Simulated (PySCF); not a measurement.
# SiN2H6 (Si(NH2)2H2), step by step, part 4 of 4

PySCF 2.14.0. The steps go on from the part before.

## (5) The charge distribution at X3LYP-D3(BJ)/6-311G(d,p) (Cartesian functions) (run 4)

calc.py reads:

```python
import numpy
from pyscf import gto, scf, dft, lo

system = gto.M(
    atom='''
Si  -0.469446  -0.015492  -0.317807
N   -0.618300  -0.052254   1.433255
H   -0.622747  -0.894239   1.961776
H   -0.622384   0.766787   1.996679
N    1.130958  -0.000585  -1.044589
H    1.644267   0.833737  -1.214036
H    1.643881  -0.827288  -1.248954
H   -1.133243   1.242560  -0.760186
H   -1.133811  -1.253549  -0.812639
''',
    cart=True,
    max_memory=1860,
    verbose=4,
    basis='6-311g**',
    charge=0,
)

mf = dft.RKS(system)
mf.xc = 'x3lyp'
mf.disp = 'd3bj'
mf.kernel()

energy = mf.e_tot
print('E = %.10f Eh' % energy)
dip = mf.dip_moment()
pop, q = mf.mulliken_pop()
quad = mf.quad_moment()
occ = mf.mo_coeff[:, mf.mo_occ > 0]
iaos = lo.vec_lowdin(lo.iao.iao(system, occ), mf.get_ovlp())
c = iaos.T @ mf.get_ovlp() @ occ
pop_iao, q_iao = scf.hf.mulliken_pop(lo.iao.reference_mol(system), (c * mf.mo_occ[mf.mo_occ > 0]) @ c.T, numpy.eye(c.shape[0]), verbose=0)
print('IAO charges', numpy.round(q_iao, 4))
```

Command:

```sh
OMP_NUM_THREADS=1 python calc.py
```

The log of the run:

```text
PySCF version 2.14.0

[INPUT] num. atoms = 9
[INPUT] num. electrons = 34
[INPUT] charge = 0
[INPUT] spin (= nelec alpha-beta = 2S) = 0
[INPUT] symmetry False subgroup None
[INPUT] Mole.unit = angstrom
[INPUT] Cartesian GTO integrals (6d 10f)
[INPUT] Symbol           X                Y                Z      unit          X                Y                Z       unit  Magmom
[INPUT]  1 Si    -0.469446000000  -0.015492000000  -0.317807000000 AA   -0.887124370273  -0.029275637122  -0.600568190470 Bohr   0.0
[INPUT]  2 N     -0.618300000000  -0.052254000000   1.433255000000 AA   -1.168417662819  -0.098745748913   2.708459416663 Bohr   0.0
[INPUT]  3 H     -0.622747000000  -0.894239000000   1.961776000000 AA   -1.176821274895  -1.689866799905   3.707219357745 Bohr   0.0
[INPUT]  4 H     -0.622384000000   0.766787000000   1.996679000000 AA   -1.176135304311   1.449017425877   3.773176468670 Bohr   0.0
[INPUT]  5 N      1.130958000000  -0.000585000000  -1.044589000000 AA    2.137200878386  -0.001105489783  -1.973987122733 Bohr   0.0
[INPUT]  6 H      1.644267000000   0.833737000000  -1.214036000000 AA    3.107214305660   1.575534589917  -2.294195545362 Bohr   0.0
[INPUT]  7 H      1.643881000000  -0.827288000000  -1.248954000000 AA    3.106484871376  -1.563347746139  -2.360181002180 Bohr   0.0
[INPUT]  8 H     -1.133243000000   1.242560000000  -0.760186000000 AA   -2.141518902580   2.348098093340  -1.436543343729 Bohr   0.0
[INPUT]  9 H     -1.133811000000  -1.253549000000  -0.812639000000 AA   -2.142592267019  -2.368864293722  -1.535665148140 Bohr   0.0

nuclear repulsion = 117.051764815768
number of shells = 52
number of NR pGTOs = 158
number of NR cGTOs = 101
basis = 6-311g**
ecp = {}

******** <class 'pyscf.dft.rks.RKS'> ********
method = RKS
initial guess = minao
damping factor = 0
level_shift factor = 0
DIIS = <class 'pyscf.scf.diis.CDIIS'>
diis_start_cycle = 1
diis_space = 8
diis_damp = 0
SCF conv_tol = 1e-09
SCF conv_tol_grad = None
SCF max_cycles = 50
direct_scf = True
direct_scf_tol = 1e-13
XC library pyscf.dft.libxc version 7.0.0
    S. Lehtola, C. Steigemann, M. J.T. Oliveira, and M. A.L. Marques.,  SoftwareX 7, 1–5 (2018)
XC functionals = x3lyp
    X. Xu and W. A. Goddard.,  Proc. Natl. Acad. Sci. U. S. A. 101, 2673 (2004)
radial grids:
    Treutler-Ahlrichs [JCP 102, 346 (1995); DOI:10.1063/1.469408] (M4) radial grids

becke partition: Becke, JCP 88, 2547 (1988); DOI:10.1063/1.454033
pruning grids: <function nwchem_prune>
grids dens level: 3
symmetrized grids: False
atomic radii adjust function: <function treutler_atomic_radii_adjust>
small_rho_cutoff = 0
Set gradient conv threshold to 3.16228e-05
Initial guess from minao.
tot grids = 105832
Calc dispersion correction with DFTD3.
Parameters: xc=x3lyp, version=d3bj, atm=False
init E= -402.636785914059
  HOMO = -0.30873127106039  LUMO = -0.0143021352322262  gap/eV = 8.01182
cycle= 1 E= -402.555536256951  delta_E= 0.0812  |g|= 0.638  |ddm|=  2.1
  HOMO = -0.135920437310039  LUMO = 0.0574024954315752  gap/eV = 5.26058
cycle= 2 E= -402.463409946332  delta_E= 0.0921  |g|= 0.911  |ddm|= 1.07
  HOMO = -0.245435248573774  LUMO = 0.0287605428780012  gap/eV = 7.46125
cycle= 3 E= -402.63612295443  delta_E= -0.173  |g|= 0.0411  |ddm|= 0.702
  HOMO = -0.240483605722575  LUMO = 0.0310078367890632  gap/eV = 7.38766
cycle= 4 E= -402.636524909968  delta_E= -0.000402  |g|= 0.00741  |ddm|= 0.0436
  HOMO = -0.240635608160531  LUMO = 0.0311266346469524  gap/eV = 7.39503
cycle= 5 E= -402.636537935715  delta_E= -1.3e-05  |g|= 0.00191  |ddm|= 0.00909
  HOMO = -0.240860692565766  LUMO = 0.0310095919525236  gap/eV = 7.39797
cycle= 6 E= -402.636538804473  delta_E= -8.69e-07  |g|= 0.000307  |ddm|= 0.00232
  HOMO = -0.240862526662586  LUMO = 0.0310125642744626  gap/eV = 7.39810
cycle= 7 E= -402.636538820426  delta_E= -1.6e-08  |g|= 5.31e-05  |ddm|= 0.000331
  HOMO = -0.240856253008131  LUMO = 0.0310143240466821  gap/eV = 7.39798
cycle= 8 E= -402.636538821239  delta_E= -8.13e-10  |g|= 7.12e-06  |ddm|= 5.8e-05
  HOMO = -0.240854485308194  LUMO = 0.0310150570125887  gap/eV = 7.39795
Extra cycle  E= -402.636538821239  delta_E= 2.27e-13  |g|= 8.02e-06  |ddm|= 1.11e-05
converged SCF energy = -402.636538821239
E = -402.6365388212 Eh
Dipole moment(X, Y, Z, Debye):  1.16937, -0.01760,  0.82518
 ** Mulliken pop  **
pop of  0 Si 1s           0.78733
pop of  0 Si 2s           1.18193
pop of  0 Si 3s           0.95663
pop of  0 Si 4s           0.99106
pop of  0 Si 5s           0.90049
pop of  0 Si 6s           0.23728
pop of  0 Si 2px          0.65850
pop of  0 Si 2py          0.66064
pop of  0 Si 2pz          0.65865
pop of  0 Si 3px          1.29767
pop of  0 Si 3py          1.29642
pop of  0 Si 3pz          1.29764
pop of  0 Si 4px          0.22038
pop of  0 Si 4py          0.23389
pop of  0 Si 4pz          0.22356
pop of  0 Si 5px          0.29597
pop of  0 Si 5py          0.44893
pop of  0 Si 5pz          0.27256
pop of  0 Si 6px          0.10794
pop of  0 Si 6py          0.08420
pop of  0 Si 6pz          0.09483
pop of  0 Si 3dxx         0.01331
pop of  0 Si 3dxy         0.03347
pop of  0 Si 3dxz         0.07362
pop of  0 Si 3dyy         0.01660
pop of  0 Si 3dyz         0.02270
pop of  0 Si 3dzz         0.03218
pop of  1  N 1s           1.09518
pop of  1  N 2s           0.89032
pop of  1  N 3s           0.84301
pop of  1  N 4s           0.66774
pop of  1  N 2px          0.32563
pop of  1  N 2py          0.24046
pop of  1  N 2pz          0.25493
pop of  1  N 3px          0.67438
pop of  1  N 3py          0.55224
pop of  1  N 3pz          0.58674
pop of  1  N 4px          0.79445
pop of  1  N 4py          0.38674
pop of  1  N 4pz          0.41586
pop of  1  N 3dxx        -0.01651
pop of  1  N 3dxy         0.00001
pop of  1  N 3dxz         0.00046
pop of  1  N 3dyy         0.00934
pop of  1  N 3dyz         0.00694
pop of  1  N 3dzz         0.01206
pop of  2  H 1s           0.28009
pop of  2  H 2s           0.37481
pop of  2  H 3s           0.07060
pop of  2  H 2px          0.01601
pop of  2  H 2py          0.01677
pop of  2  H 2pz          0.01109
pop of  3  H 1s           0.28009
pop of  3  H 2s           0.37481
pop of  3  H 3s           0.07060
pop of  3  H 2px          0.01601
pop of  3  H 2py          0.01636
pop of  3  H 2pz          0.01150
pop of  4  N 1s           1.09518
pop of  4  N 2s           0.89032
pop of  4  N 3s           0.84301
pop of  4  N 4s           0.66774
pop of  4  N 2px          0.26634
pop of  4  N 2py          0.24049
pop of  4  N 2pz          0.31421
pop of  4  N 3px          0.60119
pop of  4  N 3py          0.55228
pop of  4  N 3pz          0.65990
pop of  4  N 4px          0.46872
pop of  4  N 4py          0.38687
pop of  4  N 4pz          0.74144
pop of  4  N 3dxx         0.00710
pop of  4  N 3dxy         0.00637
pop of  4  N 3dxz         0.00115
pop of  4  N 3dyy         0.00932
pop of  4  N 3dyz         0.00058
pop of  4  N 3dzz        -0.01222
pop of  5  H 1s           0.28009
pop of  5  H 2s           0.37482
pop of  5  H 3s           0.07060
pop of  5  H 2px          0.01196
pop of  5  H 2py          0.01664
pop of  5  H 2pz          0.01527
pop of  6  H 1s           0.28009
pop of  6  H 2s           0.37482
pop of  6  H 3s           0.07060
pop of  6  H 2px          0.01195
pop of  6  H 2py          0.01649
pop of  6  H 2pz          0.01541
pop of  7  H 1s           0.25533
pop of  7  H 2s           0.58802
pop of  7  H 3s           0.31751
pop of  7  H 2px          0.00260
pop of  7  H 2py          0.00707
pop of  7  H 2pz          0.00157
pop of  8  H 1s           0.25533
pop of  8  H 2s           0.58802
pop of  8  H 3s           0.31751
pop of  8  H 2px          0.00260
pop of  8  H 2py          0.00686
pop of  8  H 2pz          0.00178
 ** Mulliken atomic charges  **
charge of    0Si =      0.90163
charge of    1N =     -0.73999
charge of    2H =      0.23063
charge of    3H =      0.23064
charge of    4N =     -0.73998
charge of    5H =      0.23063
charge of    6H =      0.23063
charge of    7H =     -0.17209
charge of    8H =     -0.17209
Traceless quadrupole moment (Debye*A):

IAO charges [ 0.9825 -0.8669  0.2666  0.2666 -0.8669  0.2666  0.2666 -0.1576 -0.1576]
```

Wall time 15 s (1 thread of AMD EPYC (Zen 3), shared host); peak memory 0.49 GiB.

Atomic charges (e):

```csv
atom,Mulliken,IAO
Si1,+0.902,+0.983
N2,-0.740,-0.867
H3,+0.231,+0.267
H4,+0.231,+0.267
N5,-0.740,-0.867
H6,+0.231,+0.267
H7,+0.231,+0.267
H8,-0.172,-0.158
H9,-0.172,-0.158
```

## (6) What came out

The summary covers parts 1 to 4.

| quantity | value |
| --- | --- |
| run 1, HF/6-31G: total energy at the end | -401.26216 Eh |
| run 1, HF/6-31G: dipole moment | 1.23 D |
| run 1, HF/6-31G: HOMO energy | -10.33 eV |
| run 1, HF/6-31G: LUMO energy | 4.92 eV |
| run 1, HF/6-31G: HOMO–LUMO gap | 15.25 eV |
| run 2, HF/6-31G: lowest harmonic wavenumber | 79 cm⁻¹ |
| run 2, HF/6-31G: highest harmonic wavenumber | 3943 cm⁻¹ |
| run 2, HF/6-31G: zero-point energy | 195.3 kJ/mol |
| run 2, HF/6-31G: ideal-gas entropy at 298.15 K (symmetry number 2 as used) | 69.6 cal/(mol K) |
| run 3, NEVPT2(6,6)/def2-SVPD: total energy | -402.29971 Eh |
| run 3, NEVPT2(6,6)/def2-SVPD: dipole moment (Hartree–Fock density) | 1.20 D |
| run 3, NEVPT2(6,6)/def2-SVPD: HOMO energy (Hartree–Fock orbitals) | -10.50 eV |
| run 3, NEVPT2(6,6)/def2-SVPD: LUMO energy (Hartree–Fock orbitals) | 2.52 eV |
| run 3, NEVPT2(6,6)/def2-SVPD: HOMO–LUMO gap (Hartree–Fock orbitals) | 13.02 eV |
| run 4, X3LYP-D3(BJ)/6-311G**: total energy | -402.63654 Eh |
| run 4, X3LYP-D3(BJ)/6-311G**: dipole moment | 1.43 D |
| run 4, X3LYP-D3(BJ)/6-311G**: HOMO energy | -6.55 eV |
| run 4, X3LYP-D3(BJ)/6-311G**: LUMO energy | 0.84 eV |
| run 4, X3LYP-D3(BJ)/6-311G**: HOMO–LUMO gap | 7.40 eV |
| run 4, X3LYP-D3(BJ)/6-311G**: dispersion energy | -22.13 kJ/mol |

What this shows: The optimisation (run 1, HF/6-31G) took 33 steps and changed the energy by -2.228 eV. All 21 modes (run 2, HF/6-31G) are real, so the shape is a minimum at this level. Mulliken charges (run 2, HF/6-31G) run from -1.18 on N2 to +1.37 on Si1; they depend strongly on the basis.
